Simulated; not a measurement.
Q: BaTiO3 (cubic perovskite, space group No. 221) is relaxed with DFT-LDA with PAW potentials. What lattice parameters of the conventional cell result?

A: a = 3.935 Å.

Q: Is it a metal or does it have a gap at this level?

A: A gap of 1.83 eV, indirect.

Measured, for comparison: gap (eV) 3.20 [temperature not stated; as given in Yu-ichiro Matsushita, Kazuma Nakamura, Atsushi Oshiyama, Physical Review B (2011), arXiv:1104.2769] against 1.83 (no spin–orbit coupling); a (Å) 4.001 [high temperature; as given in Yubo Zhang, Jianwei Sun, John P. Perdew et al., Physical review. B. (2017), arXiv:1702.04817] against 3.935. The calculation is for a static lattice.

Space group Pm-3m (cubic perovskite). This is a known high-temperature phase of the composition, computed here at zero pressure and temperature. The cell was relaxed with LDA under the symmetry of its start. At this level the phase is dynamically unstable (imaginary phonons). No spin polarisation was allowed. Spin–orbit coupling is left out wherever it is not named.

Potentials: the earlier of the program's two PAW sets. The files were generated under PBE; for other functionals the program regenerates the frozen cores, and for LDA and PBEsol the local potential too.
